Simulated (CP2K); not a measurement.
# CHCl2F (dichlorofluoromethane): PBE/def2-SVPD

What is the energy change on altering one bond length of CHCl2F (dichlorofluoromethane) at PBE/def2-SVPD? 

The results are computed with CP2K 2026.2.

4 further runs of the same task are left out: 3 that didn't finish, 1 set aside as unsound or not needed.

**What was measured.**

NIST CCCBDB quotes, for the gas: dipole moment 1.29 D.

The results are compared with them further down.

### 1 The molecule

The species is CHCl2F (5 atoms), meant as a singlet with charge 0. SMILES: `FC(Cl)Cl`. Geometry: relaxed at PBE0-D4/def2-TZVP.

Bond lengths: F1–C2 1.340 Å, C2–Cl3 1.759 Å, C2–Cl4 1.759 Å, C2–H5 1.088 Å. Angles: F1–C2–Cl3 109.4°, F1–C2–Cl4 109.4°, Cl3–C2–Cl4 111.6°, F1–C2–H5 109.7°, Cl3–C2–H5 108.4°, Cl4–C2–H5 108.4°.

### 2 A single-point energy at PBE/def2-SVPD

Contents of molecule.xyz:

```xyz
5

F     -0.590600     0.132500     1.230400
C      0.006400     0.099400     0.030700
Cl     1.459900    -0.886800     0.126900
Cl    -1.120400    -0.525200    -1.167100
H      0.294600     1.106400    -0.262500
```

Contents of gas.inp:

```
&GLOBAL
   PROJECT gas
   RUN_TYPE ENERGY
   PRINT_LEVEL MEDIUM
&END GLOBAL

&FORCE_EVAL
   METHOD Quickstep
   &DFT
      BASIS_SET_FILE_NAME ./def2_svpd.basis
      POTENTIAL_FILE_NAME POTENTIAL
      &QS
         METHOD GAPW
         EPS_DEFAULT 1.0E-10
      &END QS
      &MGRID
         CUTOFF 280
         REL_CUTOFF 50
         NGRIDS 4
      &END MGRID
      &POISSON
         PERIODIC NONE
         POISSON_SOLVER MULTIPOLE
      &END POISSON
      &SCF
         SCF_GUESS ATOMIC
         EPS_SCF 1.0E-07
         MAX_SCF 40
         &OT
            MINIMIZER CG
            PRECONDITIONER FULL_SINGLE_INVERSE
         &END OT
         &OUTER_SCF
            EPS_SCF 1.0E-07
            MAX_SCF 10
         &END OUTER_SCF
      &END SCF
      &XC
         &XC_FUNCTIONAL
            &GGA_X_PBE
            &END GGA_X_PBE
            &GGA_C_PBE
            &END GGA_C_PBE
         &END XC_FUNCTIONAL
      &END XC
      &PRINT
         &MOMENTS
            PERIODIC F
            REFERENCE COM
            MAX_MOMENT 1
         &END MOMENTS
         &MO_CUBES
            NLUMO 3
            NHOMO -1
            WRITE_CUBE F
         &END MO_CUBES
         &LOWDIN ON
         &END LOWDIN
         &HIRSHFELD OFF
         &END HIRSHFELD
      &END PRINT
   &END DFT
   &SUBSYS
      &CELL
         ABC 11.2 10.6 11
         PERIODIC NONE
      &END CELL
      &TOPOLOGY
         COORD_FILE_NAME molecule.xyz
         COORD_FILE_FORMAT XYZ
         &CENTER_COORDINATES
         &END CENTER_COORDINATES
      &END TOPOLOGY
      &KIND F
         BASIS_SET def2-SVPD
         POTENTIAL ALL
         LEBEDEV_GRID 194
         RADIAL_GRID 100
      &END KIND
      &KIND C
         BASIS_SET def2-SVPD
         POTENTIAL ALL
         LEBEDEV_GRID 194
         RADIAL_GRID 100
      &END KIND
      &KIND Cl
         BASIS_SET def2-SVPD
         POTENTIAL ALL
         LEBEDEV_GRID 194
         RADIAL_GRID 100
      &END KIND
      &KIND H
         BASIS_SET def2-SVPD
         POTENTIAL ALL
         LEBEDEV_GRID 194
         RADIAL_GRID 100
      &END KIND
   &END SUBSYS
&END FORCE_EVAL
```

Started as:

```sh
$ OMP_NUM_THREADS=1 cp2k.psmp -i gas.inp > gas.out 2>&1
```

Standard output, shortened:

```text
CP2K| version string:                                       CP2K version 2026.2
[...]
 GLOBAL| Method name                                                        CP2K
[...]
 GLOBAL| Run type                                                         ENERGY
[...]
 DFT| Spin restricted Kohn-Sham (RKS) calculation                            RKS
 DFT| Multiplicity                                                             1
[...]
 DFT| Charge                                                                   0
[...]
 FUNCTIONAL| GGA_X_PBE:
[...]
 FUNCTIONAL| GGA_C_PBE:
[...]
 QS| Method:                                                                GAPW
[...]
 QS| Density cutoff [a.u.]:                                                140.0
[...]
 QS| Relative density cutoff [a.u.]:                                        25.0
[...]
                             - Atoms:                                          5
[...]
                             - Spherical basis functions:                    105
[...]
 Number of electrons:                                                         50
[...]
     1 OT CG       0.80E-01    1.4     0.89660046      -990.1012810757 -9.90E+02
[...]
    25 OT CG       0.93E-03    1.4     0.00000008     -1058.0517036596  4.55E-13
  *** SCF run converged in    25 steps ***
[...]
  Overlap energy of the core charge distribution:               0.00000098817666
  Self energy of the core charge distribution:               -532.77146305613724
  Core Hamiltonian energy:                                   -542.40514706868748
  Hartree energy:                                             130.50178036609285
  Exchange-correlation energy:                                -13.94296411572637
[...]
                     Mulliken Population Analysis
 #  Atom  Element  Kind  Atomic population                           Net charge
       1     F        1          9.301560                             -0.301560
       2     C        2          5.220165                              0.779835
       3     Cl       3         17.284503                             -0.284503
       4     Cl       3         17.284536                             -0.284536
       5     H        4          0.909237                              0.090763
 # Total charge                             50.000000                  0.000000
[...]
  Dipole moment [Debye]
    X=  0.3676416E+00 Y=  0.1079287E+01 Z= -0.4278073E+00  Total=      1.2178012
[...]
 HOMO - LUMO gap [eV] :    6.274492
 ENERGY| Total FORCE_EVAL ( QS ) energy [hartree]          -1058.051703659600207
[...]
```

It took 6.7 min on 1 thread of Arm Neoverse V1, shared host; peak memory 0.72 GiB.

### 3 The distorted shape

Contents of calc.inp:

```
&FORCE_EVAL
 METHOD Quickstep
 &DFT
  BASIS_SET_FILE_NAME ./def2_svpd.basis
  POTENTIAL_FILE_NAME POTENTIAL
  &QS
   METHOD GAPW
   EPS_DEFAULT 1.0E-10
  &END QS
  &MGRID
   CUTOFF 280
   REL_CUTOFF 50
   NGRIDS 4
  &END MGRID
  &POISSON
   PERIODIC NONE
   POISSON_SOLVER MULTIPOLE
  &END POISSON
  &SCF
   SCF_GUESS ATOMIC
   EPS_SCF 1.0E-06
   MAX_SCF 40
   &OT
    MINIMIZER CG
    PRECONDITIONER FULL_SINGLE_INVERSE
    LINESEARCH 3PNT
   &END OT
   &OUTER_SCF
    EPS_SCF 1.0E-06
    MAX_SCF 10
   &END OUTER_SCF
  &END SCF
  &XC
   &XC_FUNCTIONAL
    &GGA_X_PBE
    &END GGA_X_PBE
    &GGA_C_PBE
    &END GGA_C_PBE
   &END XC_FUNCTIONAL
  &END XC
  &PRINT
   &MOMENTS
    PERIODIC F
    REFERENCE COM
    MAX_MOMENT 1
   &END MOMENTS
   &MO_CUBES
    NLUMO 3
    NHOMO -1
    WRITE_CUBE F
   &END MO_CUBES
   &LOWDIN ON
   &END LOWDIN
   &HIRSHFELD OFF
   &END HIRSHFELD
   &MO_MOLDEN ON
    NDIGITS 8
    NLUMO 3
   &END MO_MOLDEN
  &END PRINT
 &END DFT
 &SUBSYS
  &CELL
   ABC 11.2 10.6 11.6
   PERIODIC NONE
  &END CELL
  &COORD
   F     -0.889116     0.149051     1.830283
   C      0.006400     0.099400     0.030700
   Cl     1.459900    -0.886800     0.126900
   Cl    -1.120400    -0.525200    -1.167100
   H      0.294600     1.106400    -0.262500
  &END COORD
  &TOPOLOGY
   &CENTER_COORDINATES
   &END CENTER_COORDINATES
  &END TOPOLOGY
  &KIND F
   BASIS_SET def2-SVPD
   POTENTIAL ALL
   LEBEDEV_GRID 194
   RADIAL_GRID 100
  &END KIND
  &KIND C
   BASIS_SET def2-SVPD
   POTENTIAL ALL
   LEBEDEV_GRID 194
   RADIAL_GRID 100
  &END KIND
  &KIND Cl
   BASIS_SET def2-SVPD
   POTENTIAL ALL
   LEBEDEV_GRID 194
   RADIAL_GRID 100
  &END KIND
  &KIND H
   BASIS_SET def2-SVPD
   POTENTIAL ALL
   LEBEDEV_GRID 194
   RADIAL_GRID 100
  &END KIND
 &END SUBSYS
&END FORCE_EVAL

&GLOBAL
 PROJECT calc
 RUN_TYPE ENERGY
 PRINT_LEVEL MEDIUM
&END GLOBAL
```

Started as:

```sh
$ OMP_NUM_THREADS=1 cp2k.psmp -i calc.inp > calc.out 2>&1
```

Standard output, shortened:

```text
CP2K| version string:                                       CP2K version 2026.2
[...]
 GLOBAL| Method name                                                        CP2K
[...]
 GLOBAL| Run type                                                         ENERGY
[...]
 DFT| Spin restricted Kohn-Sham (RKS) calculation                            RKS
 DFT| Multiplicity                                                             1
[...]
 DFT| Charge                                                                   0
[...]
 FUNCTIONAL| GGA_X_PBE:
[...]
 FUNCTIONAL| GGA_C_PBE:
[...]
 QS| Method:                                                                GAPW
[...]
 QS| Density cutoff [a.u.]:                                                140.0
[...]
 QS| Relative density cutoff [a.u.]:                                        25.0
[...]
                             - Atoms:                                          5
[...]
                             - Spherical basis functions:                    105
[...]
 Number of electrons:                                                         50
[...]
     1 OT CG       0.64E-01    1.4     0.92170940      -997.3717195126 -9.97E+02
[...]
    20 OT CG       0.75E-03    1.4     0.00000100     -1057.9712534143 -3.18E-12
  *** SCF run converged in    20 steps ***
[...]
  Overlap energy of the core charge distribution:               0.00000097205149
  Self energy of the core charge distribution:               -532.77146305613724
  Core Hamiltonian energy:                                   -542.96389436304264
  Hartree energy:                                             131.12027029036034
  Exchange-correlation energy:                                -13.79424346651981
[...]
                     Mulliken Population Analysis
 #  Atom  Element  Kind  Atomic population                           Net charge
       1     F        1          9.388259                             -0.388259
       2     C        2          5.407891                              0.592109
       3     Cl       3         17.181995                             -0.181995
       4     Cl       3         17.181987                             -0.181987
       5     H        4          0.839869                              0.160131
 # Total charge                             50.000000                 -0.000000
[...]
 HOMO - LUMO gap [eV] :    2.939083
 ENERGY| Total FORCE_EVAL ( QS ) energy [hartree]          -1057.971253414314560
[...]
```

It took 8.7 min on 1 thread of Arm Neoverse V1, shared host; peak memory 0.72 GiB.

### 4 Summary of results

Level: PBE/def2-SVPD.

```
                                                         quantity           value
                                        first shape: total energy  -1058.05170 Eh
                                       first shape: dipole moment          1.22 D
                                         first shape: HOMO energy        -7.82 eV
                                         first shape: LUMO energy        -1.54 eV
                                       first shape: HOMO–LUMO gap         6.27 eV
                                    distorted shape: total energy  -1057.97125 Eh
                                   distorted shape: dipole moment          3.74 D
                                     distorted shape: HOMO energy        -7.79 eV
                                     distorted shape: LUMO energy        -4.85 eV
                                   distorted shape: HOMO–LUMO gap         2.94 eV
energy change with the F1–C2 bond stretched from 1.340 to 2.011 Å        2.189 eV
```

**Reading.** One bond (distorted shape) is far stretched, which a spin-restricted single reference describes badly; a broken-symmetry solution may lie lower. With the F1–C2 bond stretched from 1.340 to 2.011 Å the energy rises by 2.19 eV (50 kcal/mol). The first shape isn't relaxed at this level, so the change isn't measured from a minimum. A restricted reference can't describe the breaking bond well at this length. The measured dipole moment is 1.29 D (NIST CCCBDB); the computed value is 0.07 D (6 %) too low.
